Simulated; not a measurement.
# BCl2 (doublet): from Hartree-Fock to the top rungs at distance B1–Cl2 = 1.720 Å, cc-pVDZ

Aim: climb from Hartree-Fock through coupled cluster and multireference methods for BCl2 (doublet) at one geometry and basis, and see what each rung misses.

Method: cc-pVDZ, core rule «outside noble gas», up to 11 orbitals frozen; program: unnamed code, Gaussian basis.

The runs, in order: UHF; CCSD(T) on ROHF; CCSD(T) on UHF; BCCD(T) on ROHF; CISD; CCSDT(Q) on ROHF; CCSDT(Q) on UHF; CASSCF and MRCISD+Q, 3 electrons in 3 orbitals; CASSCF and NEVPT2, 3 electrons in 3 orbitals; CASSCF and MRCISD+Q, 13 electrons in 10 orbitals; CASSCF and NEVPT2, 13 electrons in 10 orbitals.

36 further runs of the same task are left out: 12 for a known fault of the program, 1 for a mislabelled method, 18 that didn't finish, 5 set aside as unsound or not needed.

## Step 1: The geometry

The geometry derives from a PBE0/def2-TZVP stationary point (not a proven minimum). One bond is set to the value named and the two fragments are kept rigid.

3 atoms, charge 0, spin multiplicity 2.

Atoms are counted from 1 here; the program's logs count them from 0.

Bond lengths: B1–Cl2 1.720 Å, B1–Cl3 1.720 Å. Angles: Cl2–B1–Cl3 125.4°.

In the tables R marks a restricted open-shell determinant and U an unrestricted one; 'pair' is the active space of 3 electrons in 3 orbitals; 'valence' is the active space of 13 electrons in 10 orbitals; energies count from the table's Hartree-Fock row.

## Step 2: UHF

in.yaml

```yaml
crystal:
  periodic: [false, false, false]
  atoms:
    - {symbol: B, position_ang: [0.000000, -0.684100, 0.000000]}
    - {symbol: Cl, position_ang: [0.000000, 0.104304, -1.528646]}
    - {symbol: Cl, position_ang: [0.000000, 0.104304, 1.528646]}
basis:
  gaussian: {orbitals: cc-pVDZ}
magnetization: {spin_polarized: true, initial_magnetization: 1}
hamiltonian: {xc: hf}
output: {orbitals: {seedname: orbitals}}
```

Run with:

```
$ dft run in.yaml --threads 1 --pin off --events-out ev --progress --plain --max-ram 2393MiB
```

Standard output:

```text
Functional definition: HF
  name "HF"
  cite "Fock, Z. Phys. 61, 126 (1930) doi:10.1007/BF01340294"
  parent pbe
  exchange = exact_x
  correlation = 0
521 factors; integrals over basis functions are off by at most 1.0e-3 eV
mean field evaluation 1: about -25678.3106 eV, gradient 1.1e1 eV
mean field evaluation 2: about -25678.3700 eV, gradient 1.1e1 eV
mean field evaluation 4: about -25679.6570 eV, gradient 2.2e0 eV
mean field evaluation 8: about -25679.7618 eV, gradient 2.7e-1 eV
mean field -25679.76367656 eV, -943.7139087446 hartree, gradient 3.7e-5 eV, S^2 0.754715; 0 other end points of the search recorded, 0 dependent functions left out
reference -25679.76367656 eV, -943.7139087446 hartree; 20, 19 occupied and 30, 31 virtual orbitals, 521 factors
Total energy: -25679.76367656 eV, -943.7139087446 hartree
```

Wall time 1 s (1 thread of Arm Neoverse V1, shared host).

From the report: ⟨S²⟩ of the determinant 0.755 (pure doublet: 0.75).

## Step 3: CCSD(T) on ROHF

in.yaml, as its differences from that of step 2:

```diff
@@ -8,4 +8,4 @@
   gaussian: {orbitals: cc-pVDZ}
-magnetization: {spin_polarized: true, initial_magnetization: 1}
-hamiltonian: {xc: hf}
-output: {orbitals: {seedname: orbitals}}
+magnetization: {spin_polarized: false, initial_magnetization: 1}
+correlation: {method: ccsd_t, electrons: outside_noble_gas}
+output: {forces: true}
```

Launched as before.

Standard output, shortened:

```text
Functional definition: HF
  name "HF"
  cite "Fock, Z. Phys. 61, 126 (1930) doi:10.1007/BF01340294"
  parent pbe
[...]
521 factors; integrals over basis functions are off by at most 1.0e-3 eV
[...]
mean field -25679.72177801 eV, -943.7123690011 hartree, gradient 3.0e-6 eV, S^2 0.750000; 1 other end points of the search recorded, 0 dependent functions left out
determinant -25679.72177801 eV, -943.7123690011 hartree, with singles and doubles -25689.45557223 eV, -944.0700793409 hartree
determinant -25676.96789581 eV, -943.6111656972 hartree, with singles and doubles -25686.97753083 eV, -943.9790129993 hartree
11 core orbitals not correlated: weight in the atoms' cores, before any rotation towards them, 1.000 or more for the frozen orbitals, at most 0.000 for the correlated occupied ones
reference -25679.72177801 eV, -943.7123690011 hartree; 9, 8 occupied and 30, 31 virtual orbitals, 521 factors
second order -8.94769061 eV of doubles, -0.02759594 eV of singles
cycle   1  -9.73398580 eV  change   -1.9e-4 eV  update   4.4e-4
[...]
cycle   7  -9.73409883 eV  change    8.9e-7 eV  update   7.6e-7
perturbative correction -0.26386584 eV, -0.0096968906 hartree
[...]
Total energy: -25689.71974267 eV, -944.0797874258 hartree
Atom 0 at     0.000000    -0.684100     0.000000 Å, force    -0.000000    -0.671568     0.000000 eV/Å
Atom 1 at     0.000000     0.104304    -1.528646 Å, force    -0.000000     0.335784    -0.708758 eV/Å
Atom 2 at     0.000000     0.104304     1.528646 Å, force     0.000000     0.335784     0.708758 eV/Å
Dipole moment:     0.000000     0.079455    -0.000000 e Å
```

Wall time 7.5 s (1 thread of Arm Neoverse V1, shared host).

From the report: correlation -9.9980 eV; T1 0.018; largest double amplitude 0.03.

## Step 4: CCSD(T) on UHF

in.yaml, as its differences from that of step 3:

```diff
@@ -8,3 +8,3 @@
   gaussian: {orbitals: cc-pVDZ}
-magnetization: {spin_polarized: false, initial_magnetization: 1}
+magnetization: {spin_polarized: true, initial_magnetization: 1}
 correlation: {method: ccsd_t, electrons: outside_noble_gas}
```

The command is unchanged.

Standard output, shortened:

```text
Functional definition: HF
  name "HF"
  cite "Fock, Z. Phys. 61, 126 (1930) doi:10.1007/BF01340294"
  parent pbe
[...]
521 factors; integrals over basis functions are off by at most 1.0e-3 eV
[...]
mean field -25679.76367656 eV, -943.7139087446 hartree, gradient 2.9e-6 eV, S^2 0.754715; 1 other end points of the search recorded, 0 dependent functions left out
determinant -25679.76367656 eV, -943.7139087446 hartree, with singles and doubles -25689.45610052 eV, -944.0700987552 hartree
determinant -25677.12214472 eV, -943.6168342401 hartree, with singles and doubles -25686.97935561 eV, -943.9790800588 hartree
11 core orbitals not correlated: weight in the atoms' cores, before any rotation towards them, 1.000 or more for the frozen orbitals, at most 0.000 for the correlated occupied ones
reference -25679.76367656 eV, -943.7139087446 hartree; 9, 8 occupied and 30, 31 virtual orbitals, 521 factors
second order -8.93661650 eV of doubles, -0.00000000 eV of singles
cycle   1  -9.69265201 eV  change   -2.3e-4 eV  update   4.4e-4
[...]
cycle   7  -9.69279556 eV  change    5.0e-7 eV  update   7.0e-7
perturbative correction -0.26321120 eV, -0.0096728331 hartree
[...]
Total energy: -25689.71968332 eV, -944.0797852444 hartree
Atom 0 at     0.000000    -0.684100     0.000000 Å, force     0.000000    -0.671950    -0.000000 eV/Å
Atom 1 at     0.000000     0.104304    -1.528646 Å, force    -0.000000     0.335975    -0.708945 eV/Å
Atom 2 at     0.000000     0.104304     1.528646 Å, force     0.000000     0.335975     0.708944 eV/Å
Dipole moment:    -0.000000     0.079351     0.000000 e Å
```

Wall time 7.5 s (1 thread of Arm Neoverse V1, shared host).

From the report: ⟨S²⟩ of the determinant 0.755 (pure doublet: 0.75); correlation -9.9560 eV; T1 0.015; largest double amplitude 0.03.

## Step 5: BCCD(T) on ROHF

in.yaml, as its differences from that of step 4:

```diff
@@ -8,4 +8,3 @@
   gaussian: {orbitals: cc-pVDZ}
-magnetization: {spin_polarized: true, initial_magnetization: 1}
-correlation: {method: ccsd_t, electrons: outside_noble_gas}
-output: {forces: true}
+magnetization: {spin_polarized: false, initial_magnetization: 1}
+correlation: {method: bccd_t, electrons: outside_noble_gas}
```

The command is unchanged.

Standard output, shortened:

```text
Functional definition: HF
  name "HF"
  cite "Fock, Z. Phys. 61, 126 (1930) doi:10.1007/BF01340294"
  parent pbe
[...]
521 factors; integrals over basis functions are off by at most 1.0e-3 eV
[...]
mean field -25679.72177801 eV, -943.7123690011 hartree, gradient 3.0e-6 eV, S^2 0.750000; 1 other end points of the search recorded, 0 dependent functions left out
determinant -25679.72177801 eV, -943.7123690011 hartree, with singles and doubles -25689.45557223 eV, -944.0700793409 hartree
determinant -25676.96789581 eV, -943.6111656972 hartree, with singles and doubles -25686.97753083 eV, -943.9790129993 hartree
11 core orbitals not correlated: weight in the atoms' cores, before any rotation towards them, 1.000 or more for the frozen orbitals, at most 0.000 for the correlated occupied ones
reference -25679.72177801 eV, -943.7123690011 hartree; 9, 8 occupied and 30, 31 virtual orbitals, 521 factors
second order -8.94769061 eV of doubles, -0.02759594 eV of singles
cycle   1  -9.71761520 eV  change    1.6e-2 eV  update   1.0e-2
[...]
cycle   7  -9.71637679 eV  change    2.1e-6 eV  update   1.4e-5
perturbative correction -0.28434291 eV, -0.0104494091 hartree
Total energy: -25689.72249770 eV, -944.0798886711 hartree
```

It took 3 s on 1 thread of Arm Neoverse V1, shared host.

From the report: correlation -10.0007 eV; largest double amplitude 0.03.

## Step 6: CISD

in.yaml, as its differences from that of step 5:

```diff
@@ -9,2 +9,2 @@
 magnetization: {spin_polarized: false, initial_magnetization: 1}
-correlation: {method: bccd_t, electrons: outside_noble_gas}
+correlation: {active_space: {ras: {orbitals: [8, 1, 30], electrons: 17, max_holes: 2, max_particles: 2}, fixed_orbitals: true}}
```

The command is unchanged.

Standard output:

```text
Functional definition: HF
  name "HF"
  cite "Fock, Z. Phys. 61, 126 (1930) doi:10.1007/BF01340294"
  parent pbe
  exchange = exact_x
  correlation = 0
521 factors; integrals over basis functions are off by at most 1.0e-3 eV
mean field evaluation 1: about -25678.3495 eV, gradient 1.4e1 eV
mean field evaluation 2: about -25678.4087 eV, gradient 1.4e1 eV
mean field evaluation 4: about -25679.6698 eV, gradient 2.1e0 eV
mean field evaluation 8: about -25679.7217 eV, gradient 9.5e-2 eV
mean field -25679.72177801 eV, -943.7123690011 hartree, gradient 3.0e-6 eV, S^2 0.750000; 0 other end points of the search recorded, 0 dependent functions left out
reference -25679.72177801 eV, -943.7123690011 hartree; 20, 19 occupied and 30, 31 virtual orbitals, 521 factors
state -25688.47168090 eV, -944.0339220017 hartree
Total energy: -25688.47168090 eV, -944.0339220017 hartree
```

It took 6.5 s on 1 thread of Arm Neoverse V1, shared host.

From the report: 38,254 determinants.

## Step 7: CCSDT(Q) on ROHF

in.yaml, as its differences from that of step 6:

```diff
@@ -9,2 +9,2 @@
 magnetization: {spin_polarized: false, initial_magnetization: 1}
-correlation: {active_space: {ras: {orbitals: [8, 1, 30], electrons: 17, max_holes: 2, max_particles: 2}, fixed_orbitals: true}}
+correlation: {method: ccsdt_q, electrons: outside_noble_gas}
```

Same command.

Standard output, shortened:

```text
Functional definition: HF
  name "HF"
  cite "Fock, Z. Phys. 61, 126 (1930) doi:10.1007/BF01340294"
  parent pbe
[...]
961 factors; integrals over basis functions are off by at most 1.6e-7 eV
[...]
mean field -25679.72185876 eV, -943.7123719688 hartree, gradient 1.9e-6 eV, S^2 0.750000; 1 other end points of the search recorded, 0 dependent functions left out
determinant -25679.72185876 eV, -943.7123719688 hartree, with singles and doubles -25689.45567221 eV, -944.0700830154 hartree
determinant -25676.96799468 eV, -943.6111693304 hartree, with singles and doubles -25686.97764554 eV, -943.9790172150 hartree
11 core orbitals not correlated: weight in the atoms' cores, before any rotation towards them, 1.000 or more for the frozen orbitals, at most 0.000 for the correlated occupied ones
reference -25679.72185876 eV, -943.7123719688 hartree; 9, 8 occupied and 30, 31 virtual orbitals, 961 factors
second order -8.94771713 eV of doubles, -0.02759607 eV of singles
cycle   1  -9.48109650 eV  change   -5.1e-1 eV  update   8.5e-2
[...]
cycle  15  -10.02151783 eV  change    1.5e-8 eV  update   1.2e-6
perturbative correction -0.01807753 eV, -0.0006643371 hartree
Total energy: -25689.76145412 eV, -944.0813202932 hartree
```

Run time: 63 s. Hardware: 1 thread of Arm Neoverse V1, shared host; peak memory 0.72 GiB.

From the report: correlation -10.0396 eV; T1 0.019; largest double amplitude 0.04.

[end of part 1 of 2]
